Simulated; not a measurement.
# SiCF (doublet): one geometry, many settings at a displaced geometry (v1)

Aim: run SiCF (doublet) at one geometry under a spread of methods and options, and see what each costs and gives.

Method: the settings change from run to run; program: unnamed code, Gaussian basis.

28 further runs of the same task are left out: 8 for a known fault of the program, 11 that didn't finish, 9 set aside as unsound or not needed.

### 1 The system

The geometry is a PBE0/def2-TZVP stationary point (not a proven minimum) with its atoms shifted at random (size 0.040 Å).

3 atoms, charge 0, spin multiplicity 2.

Atoms are counted from 1 here; the program's logs count them from 0.

Bond lengths: C1–Si2 1.741 Å, Si2–F3 1.632 Å. Angles: C1–Si2–F3 176.9°.

### 2 CASSCF(3,3)/6-31G

in.yaml reads:

```yaml
crystal:
  periodic: [false, false, false]
  atoms:
    - {symbol: C, position_ang: [-0.015433, -0.009008, 1.704440]}
    - {symbol: Si, position_ang: [-0.016266, -0.025151, -0.036913]}
    - {symbol: F, position_ang: [0.031698, 0.034159, -1.667527]}
basis:
  gaussian: {orbitals: 6-31G}
magnetization: {spin_polarized: false, initial_magnetization: 1}
correlation: {active_space: {window: {electrons: 3, orbitals: 3}}}
accuracy: high
output: {forces: true}
```

Command:

```sh
$ dft run in.yaml --threads 1 --pin off --events-out ev --progress --plain --max-ram 2393MiB
```

Log:

```text
Functional definition: HF
  name "HF"
  cite "Fock, Z. Phys. 61, 126 (1930) doi:10.1007/BF01340294"
  parent pbe
  exchange = exact_x
  correlation = 0
630 factors; integrals over basis functions are off by at most 3.8e-9 eV
mean field evaluation 1: about -11588.6292 eV, gradient 2.4e1 eV
mean field evaluation 2: about -11588.7389 eV, gradient 2.4e1 eV
mean field evaluation 4: about -11590.0184 eV, gradient 2.6e0 eV
mean field evaluation 8: about -11590.0683 eV, gradient 6.7e-1 eV
mean field evaluation 16: about -11590.0894 eV, gradient 1.5e-4 eV
mean field evaluation 32: about -11590.0899 eV, gradient 1.2e-2 eV
mean field evaluation 64: about -11590.0894 eV, gradient 1.8e-8 eV
mean field evaluation 96: about -11590.0912 eV, gradient 1.1e-1 eV
mean field -11590.09194651 eV, -425.9280229876 hartree, gradient 1.0e-8 eV, S^2 0.750000; 6 other end points of the search recorded, 0 dependent functions left out
reference -11590.09194651 eV, -425.9280229876 hartree; 15, 14 occupied and 16, 17 virtual orbitals, 630 factors
state -11591.13553609 eV, -425.9663741973 hartree
the calculation of the forces begins
Total energy: -11591.13553609 eV, -425.9663741973 hartree
Atom 0 at    -0.015433    -0.009008     1.704440 Å, force     0.217166     0.349477     2.094865 eV/Å
Atom 1 at    -0.016266    -0.025151    -0.036913 Å, force    -0.488510    -0.752029    -0.718018 eV/Å
Atom 2 at     0.031698     0.034159    -1.667527 Å, force     0.271344     0.402552    -1.376847 eV/Å
Dipole moment:     0.049702     0.074626    -0.147964 e Å
```

Run time: 2.1 s. Hardware: 1 thread of Arm Neoverse V2, shared host.

From the report: 9 determinants; active occupations 1.83, 1.00, 0.17.

### 3 HF/def2-SVP

in.yaml reads:

```yaml
crystal:
  periodic: [false, false, false]
  atoms:
    - {symbol: C, position_ang: [-0.015433, -0.009008, 1.704440]}
    - {symbol: Si, position_ang: [-0.016266, -0.025151, -0.036913]}
    - {symbol: F, position_ang: [0.031698, 0.034159, -1.667527]}
basis:
  gaussian: {orbitals: def2-SVP}
magnetization: {spin_polarized: true, initial_magnetization: 1}
hamiltonian: {xc: hf}
output: {orbitals: {seedname: orbitals}}
```

Launched as before.

Log:

```text
Functional definition: HF
  name "HF"
  cite "Fock, Z. Phys. 61, 126 (1930) doi:10.1007/BF01340294"
  parent pbe
  exchange = exact_x
  correlation = 0
438 factors; integrals over basis functions are off by at most 8.2e-4 eV
mean field evaluation 1: about -11585.5829 eV, gradient 1.8e1 eV
mean field evaluation 2: about -11585.5895 eV, gradient 1.8e1 eV
mean field evaluation 4: about -11587.0526 eV, gradient 2.0e0 eV
mean field evaluation 8: about -11587.1131 eV, gradient 4.0e-1 eV
mean field evaluation 16: about -11587.7845 eV, gradient 1.7e-1 eV
mean field evaluation 32: about -11587.7104 eV, gradient 9.9e-1 eV
mean field evaluation 64: about -11583.4724 eV, gradient 1.8e1 eV
mean field evaluation 96: about -11587.7587 eV, gradient 9.8e-2 eV
mean field evaluation 128: about -11583.4319 eV, gradient 1.6e1 eV
mean field evaluation 160: about -11587.7250 eV, gradient 4.6e-1 eV
mean field evaluation 192: about -11585.9233 eV, gradient 7.3e0 eV
mean field evaluation 224: about -11586.3355 eV, gradient 8.4e-1 eV
mean field evaluation 256: about -11586.2917 eV, gradient 1.8e0 eV
mean field evaluation 288: about -11587.7754 eV, gradient 7.3e-2 eV
mean field evaluation 320: about -11587.1430 eV, gradient 7.5e-2 eV
mean field evaluation 352: about -11578.6922 eV, gradient 1.1e1 eV
mean field -11587.78620462 eV, -425.8432885360 hartree, gradient 8.3e-6 eV, S^2 1.889026; 7 other end points of the search recorded, 0 dependent functions left out
reference -11587.78620462 eV, -425.8432885360 hartree; 15, 14 occupied and 31, 32 virtual orbitals, 438 factors
Total energy: -11587.78620462 eV, -425.8432885360 hartree
```

Run time: 2 s. Hardware: 1 thread of Arm Neoverse V2, shared host.

From the report: ⟨S²⟩ of the determinant 1.889 (pure doublet: 0.75). The determinant is far from a pure spin state, so its energy mixes those of several spin states (harmless only where they are near-degenerate, as at dissociation).

### 4 CCSD(T) on UHF/6-31G

in.yaml, as its differences from that of step 3:

```diff
@@ -7,5 +7,4 @@
 basis:
-  gaussian: {orbitals: def2-SVP}
+  gaussian: {orbitals: 6-31G}
 magnetization: {spin_polarized: true, initial_magnetization: 1}
-hamiltonian: {xc: hf}
-output: {orbitals: {seedname: orbitals}}
+correlation: {method: ccsd_t, electrons: outside_noble_gas}
```

Same command.

Log:

```text
Functional definition: HF
  name "HF"
  cite "Fock, Z. Phys. 61, 126 (1930) doi:10.1007/BF01340294"
  parent pbe
  exchange = exact_x
  correlation = 0
342 factors; integrals over basis functions are off by at most 9.7e-5 eV
mean field evaluation 1: about -11588.6508 eV, gradient 1.7e1 eV
mean field evaluation 2: about -11588.7493 eV, gradient 1.7e1 eV
mean field evaluation 4: about -11590.0468 eV, gradient 1.5e0 eV
mean field evaluation 8: about -11590.1173 eV, gradient 5.4e-1 eV
mean field evaluation 16: about -11590.9128 eV, gradient 3.6e-1 eV
mean field evaluation 32: about -11590.8780 eV, gradient 6.7e-1 eV
mean field evaluation 64: about -11589.4307 eV, gradient 1.1e1 eV
mean field evaluation 96: about -11590.1112 eV, gradient 2.9e-3 eV
mean field evaluation 128: about -11590.4814 eV, gradient 3.7e-2 eV
mean field evaluation 160: about -11588.1703 eV, gradient 5.4e0 eV
mean field evaluation 192: about -11589.8359 eV, gradient 1.9e0 eV
mean field evaluation 224: about -11590.5709 eV, gradient 4.2e0 eV
mean field evaluation 256: about -11590.8848 eV, gradient 3.5e-1 eV
mean field evaluation 288: about -11590.8839 eV, gradient 2.2e-1 eV
mean field evaluation 320: about -11590.4844 eV, gradient 2.7e-2 eV
mean field evaluation 352: about -11585.2374 eV, gradient 1.4e1 eV
mean field evaluation 384: about -11587.8485 eV, gradient 1.7e1 eV
mean field evaluation 416: about -11590.8850 eV, gradient 2.8e-2 eV
mean field evaluation 448: about -11588.8983 eV, gradient 3.5e-1 eV
mean field evaluation 480: about -11590.4508 eV, gradient 1.1e-1 eV
mean field evaluation 512: about -11590.4686 eV, gradient 7.1e-2 eV
mean field evaluation 544: about -11589.8169 eV, gradient 7.3e-1 eV
mean field evaluation 576: about -11590.4489 eV, gradient 6.4e-2 eV
mean field evaluation 608: about -11590.4696 eV, gradient 7.1e-2 eV
mean field evaluation 640: about -11588.8777 eV, gradient 6.3e-1 eV
mean field evaluation 672: about -11589.0203 eV, gradient 2.1e-1 eV
mean field evaluation 704: about -11587.9408 eV, gradient 3.2e-1 eV
mean field evaluation 736: about -11587.9962 eV, gradient 1.5e-2 eV
mean field evaluation 768: about -11588.2016 eV, gradient 6.0e-1 eV
mean field evaluation 800: about -11588.2546 eV, gradient 1.6e-1 eV
mean field evaluation 832: about -11587.2740 eV, gradient 2.3e0 eV
mean field evaluation 864: about -11588.6523 eV, gradient 1.3e0 eV
mean field evaluation 896: about -11588.9558 eV, gradient 5.2e-1 eV
mean field evaluation 928: about -11588.8461 eV, gradient 3.9e-1 eV
mean field evaluation 960: about -11588.9737 eV, gradient 3.7e-1 eV
mean field evaluation 992: about -11589.9572 eV, gradient 8.1e-1 eV
mean field evaluation 1024: about -11584.1167 eV, gradient 1.4e1 eV
mean field evaluation 1056: about -11590.3177 eV, gradient 8.4e-1 eV
mean field -11590.91492809 eV, -425.9582670030 hartree, gradient 3.3e-6 eV, S^2 1.886169; 23 other end points of the search recorded, 0 dependent functions left out
determinant -11590.91492809 eV, -425.9582670030 hartree, with singles and doubles -11597.75464345 eV, -426.2096219062 hartree
determinant -11590.88504232 eV, -425.9571687210 hartree, with singles and doubles -11597.77274600 eV, -426.2102871627 hartree
determinant -11590.48506026 eV, -425.9424696517 hartree, with singles and doubles -11597.81517729 eV, -426.2118464840 hartree
determinant -11590.47615605 eV, -425.9421424279 hartree, with singles and doubles -11597.80787154 eV, -426.2115780025 hartree
determinant -11589.83423555 eV, -425.9185522846 hartree, with singles and doubles -11596.47216716 eV, -426.1624917718 hartree
determinant -11589.02397002 eV, -425.8887755757 hartree, with singles and doubles -11595.84476747 eV, -426.1394352585 hartree
determinant -11588.98317780 eV, -425.8872764891 hartree, with singles and doubles -11595.86682056 eV, -426.1402456949 hartree
determinant -11588.95079253 eV, -425.8860863524 hartree, with singles and doubles -11595.85286297 eV, -426.1397327628 hartree
determinant -11588.10065872 eV, -425.8548445110 hartree, with singles and doubles -11594.43546158 eV, -426.0876442224 hartree
determinant -11587.99630150 eV, -425.8510094541 hartree, with singles and doubles -11595.25247481 eV, -426.1176689047 hartree
determinant -11590.91492809 eV, -425.9582670030 hartree, with singles and doubles -11597.86708091 eV, -426.2137539067 hartree
determinant -11590.88504232 eV, -425.9571687210 hartree, with singles and doubles -11597.86851421 eV, -426.2138065797 hartree
determinant -11590.48506026 eV, -425.9424696517 hartree, with singles and doubles -11597.94156630 eV, -426.2164911942 hartree
determinant -11590.47615605 eV, -425.9421424279 hartree, with singles and doubles -11597.86684259 eV, -426.2137451485 hartree
mean field evaluation 1088: about -11590.4851 eV, gradient 6.4e-5 eV
7 core orbitals not correlated: weight in the atoms' cores, before any rotation towards them, 1.000 or more for the frozen orbitals, at most 0.000 for the correlated occupied ones
reference -11590.48506035 eV, -425.9424696548 hartree; 8, 7 occupied and 16, 17 virtual orbitals, 342 factors
second order -6.23675939 eV of doubles, -0.00000000 eV of singles
cycle   1  -7.45650498 eV  change    1.1e-6 eV  update   1.0e-5
perturbative correction -0.32529963 eV, -0.0119545408 hartree
Total energy: -11598.26686495 eV, -426.2284456994 hartree
```

It took 7.5 s on 1 thread of Arm Neoverse V2, shared host.

From the report: ⟨S²⟩ of the determinant 1.521 (pure doublet: 0.75); correlation -7.7818 eV; T1 0.109; largest double amplitude 0.16. The determinant is far from a pure spin state, so its energy mixes those of several spin states (harmless only where they are near-degenerate, as at dissociation).

### 5 MP2 on UHF/6-31G*

in.yaml, as its differences from that of step 4:

```diff
@@ -7,4 +7,4 @@
 basis:
-  gaussian: {orbitals: 6-31G}
+  gaussian: {orbitals: "6-31G*"}
 magnetization: {spin_polarized: true, initial_magnetization: 1}
-correlation: {method: ccsd_t, electrons: outside_noble_gas}
+correlation: {method: mp2, electrons: outside_noble_gas}
```

Launched as before.

Log:

```text
Functional definition: HF
  name "HF"
  cite "Fock, Z. Phys. 61, 126 (1930) doi:10.1007/BF01340294"
  parent pbe
  exchange = exact_x
  correlation = 0
436 factors; integrals over basis functions are off by at most 1.3e-3 eV
mean field evaluation 1: about -11590.9742 eV, gradient 1.7e1 eV
mean field evaluation 2: about -11591.0009 eV, gradient 1.7e1 eV
mean field evaluation 4: about -11592.2509 eV, gradient 1.6e0 eV
mean field evaluation 8: about -11592.3065 eV, gradient 4.2e-1 eV
mean field evaluation 16: about -11592.9827 eV, gradient 2.1e-1 eV
mean field evaluation 32: about -11592.9742 eV, gradient 2.6e-1 eV
mean field evaluation 64: about -11592.9618 eV, gradient 1.3e-5 eV
mean field evaluation 96: about -11592.9620 eV, gradient 4.0e-1 eV
mean field evaluation 128: about -11592.8384 eV, gradient 1.1e0 eV
mean field evaluation 160: about -11592.8782 eV, gradient 5.0e-7 eV
mean field evaluation 192: about -11588.5329 eV, gradient 1.8e1 eV
mean field evaluation 224: about -11592.0013 eV, gradient 3.6e0 eV
mean field evaluation 256: about -11592.7423 eV, gradient 1.8e0 eV
mean field evaluation 288: about -11592.8757 eV, gradient 2.7e-2 eV
mean field evaluation 320: about -11592.3181 eV, gradient 3.4e-1 eV
mean field evaluation 352: about -11592.3335 eV, gradient 4.4e-4 eV
mean field evaluation 384: about -11592.8696 eV, gradient 2.2e-1 eV
mean field -11592.98404993 eV, -426.0343058281 hartree, gradient 3.0e-6 eV, S^2 1.874756; 21 other end points of the search recorded, 0 dependent functions left out
7 core orbitals not correlated: weight in the atoms' cores, before any rotation towards them, 1.000 or more for the frozen orbitals, at most 0.000 for the correlated occupied ones
reference -11592.98404993 eV, -426.0343058281 hartree; 8, 7 occupied and 34, 35 virtual orbitals, 436 factors
second order -8.55201966 eV of doubles, -0.00000000 eV of singles
Total energy: -11601.53606959 eV, -426.3485867538 hartree
```

Run time: 3.9 s. Hardware: 1 thread of Arm Neoverse V2, shared host.

From the report: ⟨S²⟩ of the determinant 1.875 (pure doublet: 0.75). The determinant is far from a pure spin state, so its energy mixes those of several spin states (harmless only where they are near-degenerate, as at dissociation).

### 6 CCSDT(Q)/B on ROHF/6-31G

in.yaml reads:

```yaml
crystal:
  periodic: [false, false, false]
  atoms:
    - {symbol: C, position_ang: [-0.015433, -0.009008, 1.704440]}
    - {symbol: Si, position_ang: [-0.016266, -0.025151, -0.036913]}
    - {symbol: F, position_ang: [0.031698, 0.034159, -1.667527]}
basis:
  gaussian: {orbitals: 6-31G}
magnetization: {spin_polarized: false, initial_magnetization: 1}
correlation: {method: ccsdt_q_b, electrons: outside_noble_gas}
output: {forces: true}
```

Launched as before.

Log:

```text
Functional definition: HF
  name "HF"
  cite "Fock, Z. Phys. 61, 126 (1930) doi:10.1007/BF01340294"
  parent pbe
  exchange = exact_x
  correlation = 0
608 factors; integrals over basis functions are off by at most 6.1e-8 eV
mean field evaluation 1: about -11588.6384 eV, gradient 2.4e1 eV
mean field evaluation 2: about -11588.7426 eV, gradient 2.4e1 eV
mean field evaluation 4: about -11590.0192 eV, gradient 2.6e0 eV
mean field evaluation 8: about -11590.0682 eV, gradient 6.7e-1 eV
mean field evaluation 16: about -11590.0894 eV, gradient 1.5e-4 eV
mean field evaluation 32: about -11590.0894 eV, gradient 4.8e-1 eV
mean field evaluation 64: about -11590.0893 eV, gradient 4.8e-2 eV
mean field evaluation 96: about -11590.0580 eV, gradient 1.7e0 eV
mean field evaluation 128: about -11590.0894 eV, gradient 2.2e-3 eV
mean field evaluation 160: about -11590.0894 eV, gradient 2.1e-3 eV
mean field evaluation 192: about -11587.8618 eV, gradient 1.6e0 eV
mean field evaluation 224: about -11585.9477 eV, gradient 7.5e-1 eV
mean field evaluation 256: about -11590.0919 eV, gradient 4.5e-2 eV
mean field evaluation 288: about -11588.1970 eV, gradient 1.7e-3 eV
mean field evaluation 320: about -11587.8656 eV, gradient 4.8e-1 eV
mean field evaluation 352: about -11585.9581 eV, gradient 1.7e-3 eV
mean field evaluation 384: about -11590.0509 eV, gradient 8.1e-1 eV
mean field evaluation 416: about -11587.8722 eV, gradient 2.3e-3 eV
mean field evaluation 448: about -11587.8542 eV, gradient 1.5e0 eV
mean field evaluation 480: about -11585.9552 eV, gradient 7.4e-3 eV
mean field -11590.09194646 eV, -425.9280229858 hartree, gradient 1.5e-6 eV, S^2 0.750000; 10 other end points of the search recorded, 0 dependent functions left out
mean field evaluation 512: about -11590.9152 eV, gradient 1.1e-3 eV
mean field evaluation 544: about -11590.6718 eV, gradient 9.5e-1 eV
mean field evaluation 576: about -11590.4764 eV, gradient 2.3e-6 eV
mean field evaluation 608: about -11590.1114 eV, gradient 2.0e-3 eV
mean field evaluation 640: about -11590.2041 eV, gradient 6.6e-1 eV
mean field evaluation 672: about -11590.4853 eV, gradient 5.1e-3 eV
mean field evaluation 704: about -11590.7416 eV, gradient 9.8e-1 eV
mean field evaluation 736: about -11590.9106 eV, gradient 4.3e-1 eV
mean field evaluation 768: about -11590.9148 eV, gradient 4.5e-2 eV
mean field evaluation 800: about -11590.0925 eV, gradient 8.0e-1 eV
mean field evaluation 832: about -11590.0894 eV, gradient 4.2e-4 eV
determinant -11590.09194646 eV, -425.9280229858 hartree, with singles and doubles -11597.91228395 eV, -426.2154150877 hartree
determinant -11590.08942900 eV, -425.9279304709 hartree, with singles and doubles -11597.91615700 eV, -426.2155574198 hartree
determinant -11588.19703014 eV, -425.8583860955 hartree, with singles and doubles -11596.59572835 eV, -426.1670325618 hartree
determinant -11587.88292184 eV, -425.8468428283 hartree, with singles and doubles -11595.27085515 eV, -426.1183443698 hartree
determinant -11587.87220060 eV, -425.8464488301 hartree, with singles and doubles -11595.25730676 eV, -426.1178464758 hartree
determinant -11590.09194646 eV, -425.9280229858 hartree, with singles and doubles -11597.91353508 eV, -426.2154610662 hartree
determinant -11590.08942900 eV, -425.9279304709 hartree, with singles and doubles -11597.91794286 eV, -426.2156230490 hartree
unrestricted determinant -11590.91516773 eV, -425.9582758096 hartree, S^2 1.8862
7 core orbitals not correlated: weight in the atoms' cores, before any rotation towards them, 1.000 or more for the frozen orbitals, at most 0.000 for the correlated occupied ones
reference -11590.09194646 eV, -425.9280229858 hartree; 8, 7 occupied and 16, 17 virtual orbitals, 608 factors
second order -7.55105182 eV of doubles, -0.00858395 eV of singles
cycle   1  -7.22071231 eV  change    3.4e-1 eV  update   1.5e-1
cycle   2  -7.76659946 eV  change   -5.5e-1 eV  update   9.5e-2
cycle   3  -8.10456930 eV  change   -3.4e-1 eV  update   4.4e-2
cycle   4  -8.18858836 eV  change   -8.4e-2 eV  update   2.7e-2
cycle   5  -8.17711660 eV  change    1.1e-2 eV  update   1.2e-2
cycle   6  -8.18359369 eV  change   -6.5e-3 eV  update   7.3e-3
cycle   7  -8.18775734 eV  change   -4.2e-3 eV  update   3.2e-3
cycle   8  -8.18887437 eV  change   -1.1e-3 eV  update   2.3e-3
cycle   9  -8.19029950 eV  change   -1.4e-3 eV  update   1.4e-3
cycle  10  -8.19136936 eV  change   -1.1e-3 eV  update   9.3e-4
cycle  11  -8.19147701 eV  change   -1.1e-4 eV  update   6.5e-4
cycle  12  -8.19153255 eV  change   -5.6e-5 eV  update   4.2e-4
cycle  13  -8.19140075 eV  change    1.3e-4 eV  update   2.8e-4
cycle  14  -8.19145213 eV  change   -5.1e-5 eV  update   2.0e-4
cycle  15  -8.19129486 eV  change    1.6e-4 eV  update   1.4e-4
cycle  16  -8.19125942 eV  change    3.5e-5 eV  update   9.4e-5
cycle  17  -8.19130584 eV  change   -4.6e-5 eV  update   5.9e-5
cycle  18  -8.19130347 eV  change    2.4e-6 eV  update   3.6e-5
cycle  19  -8.19131549 eV  change   -1.2e-5 eV  update   2.3e-5
cycle  20  -8.19133904 eV  change   -2.4e-5 eV  update   1.3e-5
cycle  21  -8.19134596 eV  change   -6.9e-6 eV  update   9.8e-6
cycle  22  -8.19134777 eV  change   -1.8e-6 eV  update   6.3e-6
cycle  23  -8.19134837 eV  change   -6.0e-7 eV  update   4.8e-6
cycle  24  -8.19134827 eV  change    9.5e-8 eV  update   3.5e-6
cycle  25  -8.19134709 eV  change    1.2e-6 eV  update   2.6e-6
cycle  26  -8.19134497 eV  change    2.1e-6 eV  update   1.9e-6
cycle  27  -8.19134522 eV  change   -2.5e-7 eV  update   1.4e-6
cycle  28  -8.19134482 eV  change    3.9e-7 eV  update   1.0e-6
cycle  29  -8.19134449 eV  change    3.3e-7 eV  update   7.8e-7
cycle  30  -8.19134488 eV  change   -3.8e-7 eV  update   4.9e-7
cycle  31  -8.19134481 eV  change    6.8e-8 eV  update   3.7e-7
cycle  32  -8.19134499 eV  change   -1.8e-7 eV  update   2.3e-7
cycle  33  -8.19134506 eV  change   -7.3e-8 eV  update   1.5e-7
cycle  34  -8.19134493 eV  change    1.3e-7 eV  update   1.1e-7
cycle  35  -8.19134497 eV  change   -4.0e-8 eV  update   7.4e-8
cycle  36  -8.19134496 eV  change    1.3e-8 eV  update   5.3e-8
cycle  37  -8.19134502 eV  change   -6.1e-8 eV  update   4.3e-8
cycle  38  -8.19134501 eV  change    9.8e-9 eV  update   3.1e-8
cycle  39  -8.19134500 eV  change    1.1e-8 eV  update   3.2e-8
cycle  40  -8.19134500 eV  change   1.6e-10 eV  update   2.4e-8
cycle  41  -8.19134500 eV  change   -3.4e-9 eV  update   2.4e-8
cycle   1  -8.19134496 eV  update   4.5e-8
cycle   2  -8.19134495 eV  change    4.1e-9 eV  update   2.0e-8
cycle   3  -8.19134496 eV  change   -4.4e-9 eV  update   1.2e-8
cycle   4  -8.19134496 eV  change    3.6e-9 eV  update   7.6e-9
cycle   5  -8.19134496 eV  change   -2.6e-9 eV  update   4.9e-9
cycle   6  -8.19134496 eV  change   -1.1e-9 eV  update   3.4e-9
cycle   7  -8.19134496 eV  change   6.0e-11 eV  update   2.4e-9
cycle   8  -8.19134496 eV  change  -1.1e-10 eV  update   1.5e-9
perturbative correction -0.06642142 eV, -0.0024409422 hartree
the calculation of the forces begins
Total energy: -11598.34971284 eV, -426.2314903030 hartree
Atom 0 at    -0.015433    -0.009008     1.704440 Å, force     0.003964     0.026131     2.351086 eV/Å
Atom 1 at    -0.016266    -0.025151    -0.036913 Å, force    -0.084892    -0.127083     0.297089 eV/Å
Atom 2 at     0.031698     0.034159    -1.667527 Å, force     0.080928     0.100952    -2.648175 eV/Å
Dipole moment:     0.000785     0.000728    -0.055198 e Å
```

Run time: 2 min. Hardware: 1 thread of Arm Neoverse V2, shared host; peak memory 1.1 GiB.

From the report: correlation -8.2578 eV; T1 0.032; largest double amplitude 0.16.

### 7 The runs in one table

```
                   level         correlated  functions  energy (eV)   time
       CASSCF(3,3)/6-31G                            31  -11591.1355  2.1 s
             HF/def2-SVP                            46  -11587.7862    2 s
    CCSD(T) on UHF/6-31G  outside noble gas         31  -11598.2669  7.5 s
       MP2 on UHF/6-31G*  outside noble gas         49  -11601.5361  3.9 s
CCSDT(Q)/B on ROHF/6-31G  outside noble gas         31  -11598.3497  2 min
```

### 8 What came out

| quantity | value |
| --- | --- |
| runs | 5 |
| quickest | HF/def2-SVP, 2 s |
| slowest | CCSDT(Q)/B on ROHF/6-31G, 2 min |

What this shows: Total energies in different bases, with other cores or another treatment of relativity can't be set against each other. CCSDT(Q)/B on ROHF/6-31G took 60 times as long as HF/def2-SVP; the jobs differ in more than the method.
